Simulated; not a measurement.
# C₂H₃F₃O: a spread of methods and bases

How do the results and run time of C₂H₃F₃O respond when the settings are drawn wide?

The runs use an electronic-structure code, Gaussian basis; the settings change from run to run.

## (1) The geometry

An earlier PBE0-D4 in a triple-zeta def2 set relaxation fixed the geometry.

SMILES `FCOC(F)F`, 9 atoms, charge 0, spin multiplicity 1.

Atoms are counted from 1 here; the program's logs count them from 0.

Bond lengths: F1–C2 1.372 Å, C2–O3 1.385 Å, C2–H7 1.089 Å, C2–H8 1.094 Å, O3–C4 1.368 Å, C4–F5 1.332 Å, C4–F6 1.354 Å, C4–H9 1.094 Å. Angles: F1–C2–O3 110.3°, F1–C2–H7 108.6°, F1–C2–H8 107.6°, O3–C2–H7 106.5°, O3–C2–H8 111.8°, H7–C2–H8 111.9°, C2–O3–C4 115.2°, O3–C4–F5 106.8°, O3–C4–F6 110.3°, O3–C4–H9 113.4°, F5–C4–F6 107.9°, F5–C4–H9 110.1°, F6–C4–H9 108.2°.

## (2) revPBE/cc-pVDZ

Set apart from the defaults: D3(BJ) with three-body dispersion.

File in.yaml:

```yaml
crystal:
  periodic: [false, false, false]
  atoms:
    - {symbol: F, position_ang: [-0.182871, -1.919336, -0.054184]}
    - {symbol: C, position_ang: [0.727245, -0.928087, 0.211328]}
    - {symbol: O, position_ang: [0.492921, 0.169984, -0.599264]}
    - {symbol: C, position_ang: [-0.612869, 0.908196, -0.275928]}
    - {symbol: F, position_ang: [-0.768998, 1.809662, -1.243573]}
    - {symbol: F, position_ang: [-0.409146, 1.573749, 0.885500]}
    - {symbol: H, position_ang: [1.722162, -1.292061, -0.041710]}
    - {symbol: H, position_ang: [0.641771, -0.676199, 1.272217]}
    - {symbol: H, position_ang: [-1.521514, 0.307789, -0.171585]}
basis:
  gaussian: {orbitals: cc-pVDZ}
hamiltonian: {xc: {name: revPBE}, dispersion: d3bjatm}
output: {forces: true}
```

Launch:

```
$ dft run in.yaml --threads 4 --pin off --events-out ev --progress --plain --max-ram 10444MiB
```

Standard output:

```text
Functional definition: revPBE
  name "revPBE"
  cite "Zhang & Yang, Phys. Rev. Lett. 80, 890 (1998) doi:10.1103/PhysRevLett.80.890"
  cite "Perdew, Burke & Ernzerhof, Phys. Rev. Lett. 77, 3865 (1996) doi:10.1103/PhysRevLett.77.3865"
  parameter kappa = 1.245
  parameter beta = 0.06672455060314922
  exchange = pbe_x(kappa = kappa, mu = beta*pi^2/3)
  correlation = pbe_c(beta = beta)
1077 factors; their error is unknown
mean field evaluation 1: about -12313.6229 eV, gradient 4.3e1 eV
mean field evaluation 2: about -12310.3159 eV, gradient 6.2e1 eV
mean field evaluation 4: about -12316.7487 eV, gradient 3.3e0 eV
mean field evaluation 8: about -12316.7574 eV, gradient 6.7e-2 eV
mean field evaluation 16: about -12316.7007 eV, gradient 7.0e-5 eV
mean field -12316.70065328 eV, -452.6304004486 hartree, gradient 7.0e-5 eV, S^2 0.000000; 0 other end points of the search recorded, 0 dependent functions left out
the calculation of the forces begins
reference -12316.70068024 eV, -452.6304014393 hartree; 25, 25 occupied and 74, 74 virtual orbitals, 1077 factors
Total energy: -12317.04602888 eV, -452.6430927677 hartree
Atom 0 at    -0.182871    -1.919336    -0.054184 Å, force    -0.681497    -0.796180    -0.168267 eV/Å
Atom 1 at     0.727245    -0.928087     0.211328 Å, force     0.078027    -0.047016     0.202914 eV/Å
Atom 2 at     0.492921     0.169984    -0.599264 Å, force     0.859525     0.147211    -0.849418 eV/Å
Atom 3 at    -0.612869     0.908196    -0.275928 Å, force    -0.391627    -0.322649     0.111886 eV/Å
Atom 4 at    -0.768998     1.809662    -1.243573 Å, force    -0.155410     0.800419    -0.977541 eV/Å
Atom 5 at    -0.409146     1.573749     0.885500 Å, force     0.164227     0.564709     1.124524 eV/Å
Atom 6 at     1.722162    -1.292061    -0.041710 Å, force     0.626160    -0.138925    -0.124682 eV/Å
Atom 7 at     0.641771    -0.676199     1.272217 Å, force     0.013453     0.192095     0.615552 eV/Å
Atom 8 at    -1.521514     0.307789    -0.171585 Å, force    -0.512858    -0.399664     0.065033 eV/Å
Dipole moment:     0.085047    -0.185765     0.188596 e Å
```

Wall time 0.75 s (4 threads of Arm Neoverse V2, shared host).

Largest force 1.273 eV/Å, dipole 1.34 D.

## (3) B2PLYP/pcseg-2

Set apart from the defaults: charge +1, multiplicity 2, high accuracy.

Edit in.yaml of step 2 so:

```diff
@@ -13,4 +13,6 @@
 basis:
-  gaussian: {orbitals: cc-pVDZ}
-hamiltonian: {xc: {name: revPBE}, dispersion: d3bjatm}
-output: {forces: true}
+  gaussian: {orbitals: pcseg-2}
+total_charge: 1
+magnetization: {spin_polarized: true, initial_magnetization: 1}
+hamiltonian: {xc: {name: B2PLYP}}
+accuracy: high
```

The command is unchanged.

Standard output:

```text
Functional definition: B2PLYP
  name "B2PLYP"
  cite "Grimme, J. Chem. Phys. 124, 034108 (2006) doi:10.1063/1.2148954"
  cite "Becke, Phys. Rev. A 38, 3098 (1988) doi:10.1103/PhysRevA.38.3098"
  cite "Lee, Yang & Parr, Phys. Rev. B 37, 785 (1988) doi:10.1103/PhysRevB.37.785"
  parameter a = 0.53
  parameter c = 0.27
  exchange = (1 - a)*b88_x + a*exact_x
  correlation = (1 - c)*lyp_c + c*(mp2_os + mp2_ss)
4082 factors; integrals over basis functions are off by at most 4.1e-9 eV
mean field evaluation 1: about -12287.2710 eV, gradient 4.6e1 eV
mean field evaluation 2: about -12287.3509 eV, gradient 4.6e1 eV
mean field evaluation 4: about -12293.5341 eV, gradient 5.9e0 eV
mean field evaluation 8: about -12293.7135 eV, gradient 1.2e0 eV
mean field evaluation 16: about -12294.2878 eV, gradient 2.2e0 eV
mean field evaluation 32: about -12294.1449 eV, gradient 1.2e0 eV
mean field -12294.31822698 eV, -451.8078614532 hartree, gradient 2.6e-8 eV, S^2 0.758036; 3 other end points of the search recorded, 0 dependent functions left out
6 core orbitals not correlated: weight in the atoms' cores, before any rotation towards them, 1.000 or more for the frozen orbitals, at most 0.000 for the correlated occupied ones
reference -12294.31825018 eV, -451.8078623060 hartree; 19, 18 occupied and 197, 198 virtual orbitals, 4082 factors
second order -40.14744594 eV of doubles, -0.00000000 eV of singles
Total energy: -12305.15806059 eV, -452.2062179909 hartree
```

It took 23 s on 4 threads of Arm Neoverse V2, shared host; peak memory 1.7 GiB.

⟨S²⟩ 0.758.

## (4) PBE0/x2c-TZVPPall

Options: charge -1, multiplicity 2, restricted open-shell orbitals, a grid of angular degree 11.

Edit in.yaml of step 3 so:

```diff
@@ -13,6 +13,6 @@
 basis:
-  gaussian: {orbitals: pcseg-2}
-total_charge: 1
-magnetization: {spin_polarized: true, initial_magnetization: 1}
-hamiltonian: {xc: {name: B2PLYP}}
-accuracy: high
+  gaussian: {orbitals: x2c-TZVPPall, final_grid: {core_spheres: 5, valence_spheres: 4, degree: 11}}
+total_charge: -1
+magnetization: {spin_polarized: false, initial_magnetization: 1}
+hamiltonian: {xc: {name: PBE0}}
+output: {forces: true}
```

Launched as before.

Standard output:

```text
Functional definition: PBE0
  name "PBE0"
  cite "Adamo & Barone, J. Chem. Phys. 110, 6158 (1999) doi:10.1063/1.478522"
  cite "Perdew, Burke & Ernzerhof, Phys. Rev. Lett. 77, 3865 (1996) doi:10.1103/PhysRevLett.77.3865"
  parent pbe
  parameter a = 0.25
  parameter kappa = 0.804
  parameter beta = 0.06672455060314922
  exchange = (1 - a)*pbe_x(kappa = kappa, mu = beta*pi^2/3) + a*exact_x
  correlation = pbe_c(beta = beta)
1156 factors; their error is unknown
mean field evaluation 1: about -12317.6481 eV, gradient 3.1e1 eV
mean field evaluation 2: about -12314.4890 eV, gradient 4.7e1 eV
mean field evaluation 4: about -12319.8606 eV, gradient 3.0e0 eV
mean field evaluation 8: about -12319.8852 eV, gradient 1.1e-1 eV
mean field evaluation 16: about -12319.9316 eV, gradient 1.2e-2 eV
mean field evaluation 32: about -12319.9316 eV, gradient 1.1e-5 eV
mean field -12319.93160997 eV, -452.7491359169 hartree, gradient 1.1e-5 eV, S^2 0.750000; 8 other end points of the search recorded, 0 dependent functions left out
the calculation of the forces begins
reference -12319.93163429 eV, -452.7491368107 hartree; 26, 25 occupied and 202, 203 virtual orbitals, 1156 factors
Total energy: -12319.93163429 eV, -452.7491368107 hartree
Relativity: scalar
Atom 0 at    -0.182871    -1.919336    -0.054184 Å, force    -0.173984    -0.630656    -0.039073 eV/Å
Atom 1 at     0.727245    -0.928087     0.211328 Å, force    -0.106804     0.429703    -0.174317 eV/Å
Atom 2 at     0.492921     0.169984    -0.599264 Å, force    -0.622269     0.583409    -0.175689 eV/Å
Atom 3 at    -0.612869     0.908196    -0.275928 Å, force     0.695553    -1.312936     0.121227 eV/Å
Atom 4 at    -0.768998     1.809662    -1.243573 Å, force     0.110728     1.119764    -0.771076 eV/Å
Atom 5 at    -0.409146     1.573749     0.885500 Å, force    -0.139858     0.621225     0.185772 eV/Å
Atom 6 at     1.722162    -1.292061    -0.041710 Å, force     0.816187    -0.446394    -0.377215 eV/Å
Atom 7 at     0.641771    -0.676199     1.272217 Å, force    -0.263229    -0.103872     0.867602 eV/Å
Atom 8 at    -1.521514     0.307789    -0.171585 Å, force    -0.316324    -0.260242     0.362768 eV/Å
Dipole moment:    -0.299987     0.707300    -0.366145 e Å
```

Wall time 7 s (4 threads of Arm Neoverse V2, shared host); peak memory 0.76 GiB.

Largest force 1.491 eV/Å.

## (5) CAM-B3LYP/cc-pVTZ-DK

Options: D3(BJ) dispersion, high accuracy.

Edit in.yaml of step 4 so:

```diff
@@ -13,6 +13,4 @@
 basis:
-  gaussian: {orbitals: x2c-TZVPPall, final_grid: {core_spheres: 5, valence_spheres: 4, degree: 11}}
-total_charge: -1
-magnetization: {spin_polarized: false, initial_magnetization: 1}
-hamiltonian: {xc: {name: PBE0}}
-output: {forces: true}
+  gaussian: {orbitals: cc-pVTZ-DK}
+hamiltonian: {xc: {name: CAM-B3LYP}, dispersion: d3bj}
+accuracy: high
```

Same command.

Standard output:

```text
Functional definition: CAM-B3LYP
  name "CAM-B3LYP"
  cite "Yanai, Tew & Handy, Chem. Phys. Lett. 393, 51 (2004) doi:10.1016/j.cplett.2004.06.011"
  cite "Iikura, Tsuneda, Yanai & Hirao, J. Chem. Phys. 115, 3540 (2001) doi:10.1063/1.1383587"
  cite "Becke, Phys. Rev. A 38, 3098 (1988) doi:10.1103/PhysRevA.38.3098"
  cite "Lee, Yang & Parr, Phys. Rev. B 37, 785 (1988) doi:10.1103/PhysRevB.37.785"
  cite "Vosko, Wilk & Nusair, Can. J. Phys. 58, 1200 (1980) doi:10.1139/p80-159"
  parameter alpha = 0.19
  parameter beta = 0.46
  parameter omega = 0.33/bohr
  parameter ac = 0.81
  # Exact exchange under (alpha + beta erf(omega r))/r, Becke's under what is left of 1/r.
  exchange = (1 - alpha - beta)*b88_x + beta*b88_x_sr(omega) + alpha*exact_x + beta*exact_x_lr(omega)
  correlation = (1 - ac)*vwn5_c + ac*lyp_c
4024 factors; integrals over basis functions are off by at most 6.7e-9 eV
437 factors; integrals over basis functions are off by at most 2.1e-9 eV
mean field evaluation 1: about -12327.6646 eV, gradient 5.0e1 eV
mean field evaluation 2: about -12326.8706 eV, gradient 5.7e1 eV
mean field evaluation 4: about -12330.9955 eV, gradient 1.2e0 eV
mean field evaluation 8: about -12331.1894 eV, gradient 2.4e-1 eV
mean field evaluation 16: about -12331.1895 eV, gradient 2.3e-5 eV
mean field -12331.18945904 eV, -453.1628542393 hartree, gradient 5.3e-8 eV, S^2 0.000000; 0 other end points of the search recorded, 0 dependent functions left out
reference -12331.18947561 eV, -453.1628548483 hartree; 25, 25 occupied and 197, 197 virtual orbitals, 4024 factors
Total energy: -12331.27932146 eV, -453.1661566222 hartree
Relativity: scalar
```

Wall time 9 s (4 threads of Arm Neoverse V2, shared host); peak memory 1.6 GiB.

## (6) rPW86-PBE/def2-mTZVPP

Set apart from the defaults: D3(BJ) dispersion.

Edit in.yaml of step 5 so:

```diff
@@ -13,4 +13,3 @@
 basis:
-  gaussian: {orbitals: cc-pVTZ-DK}
-hamiltonian: {xc: {name: CAM-B3LYP}, dispersion: d3bj}
-accuracy: high
+  gaussian: {orbitals: def2-mTZVPP}
+hamiltonian: {xc: {name: rPW86-PBE}, dispersion: d3bj}
```

Same command.

Standard output:

```text
Functional definition: rPW86-PBE
  name "rPW86-PBE"
  cite "Murray, Lee & Langreth, J. Chem. Theory Comput. 5, 2754 (2009) doi:10.1021/ct900365q"
  cite "Perdew, Burke & Ernzerhof, Phys. Rev. Lett. 77, 3865 (1996) doi:10.1103/PhysRevLett.77.3865"
  parent pbe
  exchange = rpw86_x
  correlation = pbe_c
1149 factors; their error is unknown
mean field evaluation 1: about -12341.2079 eV, gradient 6.1e1 eV
mean field evaluation 2: about -12331.2187 eV, gradient 9.9e1 eV
mean field evaluation 4: about -12346.6707 eV, gradient 5.4e0 eV
mean field evaluation 8: about -12346.7060 eV, gradient 1.6e-1 eV
mean field evaluation 16: about -12346.6832 eV, gradient 2.1e-4 eV
mean field -12346.68323977 eV, -453.7322401790 hartree, gradient 8.0e-5 eV, S^2 0.000000; 0 other end points of the search recorded, 0 dependent functions left out
reference -12346.68331362 eV, -453.7322428929 hartree; 25, 25 occupied and 124, 124 virtual orbitals, 1149 factors
Total energy: -12346.81144403 eV, -453.7369515988 hartree
```

It took 2.2 s on 4 threads of Arm Neoverse V2, shared host.

(Continued in part 2 of 2.)
